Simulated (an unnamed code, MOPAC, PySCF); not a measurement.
## Ladder of methods for the bulk modulus of diamond-structure Ge

Reference value: 77.3 GPa (measured, low-temperature value with the zero-point effect removed, our sources range from 77.3 to 79.4; as tabulated in Tanner et al. (2021), arXiv:2110.11888).

```json
[
 {"level (code)": "PM6 semi-empirical Hartree-Fock (MOPAC)", "value (GPa)": "138", "cell (Å³/atom)": "22.47", "error (%)": "+79"},
 {"level (code)": "LDA (unnamed code)", "value (GPa)": "71.3", "cell (Å³/atom)": "22.20", "error (%)": "-7.8"},
 {"level (code)": "PBE (unnamed code)", "value (GPa)": "59.0", "cell (Å³/atom)": "23.90", "error (%)": "-24"},
 {"level (code)": "PBE-D4 (unnamed code)", "value (GPa)": "64.6", "cell (Å³/atom)": "23.08", "error (%)": "-16.4"},
 {"level (code)": "CCSD (PySCF)", "value (GPa)": "73.0 ± 3", "cell (Å³/atom)": "22.74", "error (%)": "-5.6"}
]
```

CCSD (-5.6 %) and LDA (-7.8 %) come nearest, and the bar on the CCSD value is too wide to say which of the two is closer. Farthest off among them: PM6 semi-empirical Hartree-Fock (MOPAC) (+79 %).

A ± on a computed value is a rough bar: the spread of its extrapolation, a floor set from checks against published values, or a statistical error. PM6 semi-empirical Hartree-Fock (MOPAC): the method was fitted mainly to molecules. PM6 semi-empirical Hartree-Fock (MOPAC): the run uses a supercell at the zone centre in place of a k mesh. Each level is taken at its own relaxed cell. The unnamed code's density-functional and Hartree–Fock values are scalar-relativistic unless marked +SOC, with PAW data made under PBE.

Differences are worked out from the printed values.

The unnamed code is a quantum-chemistry and plane-wave program.
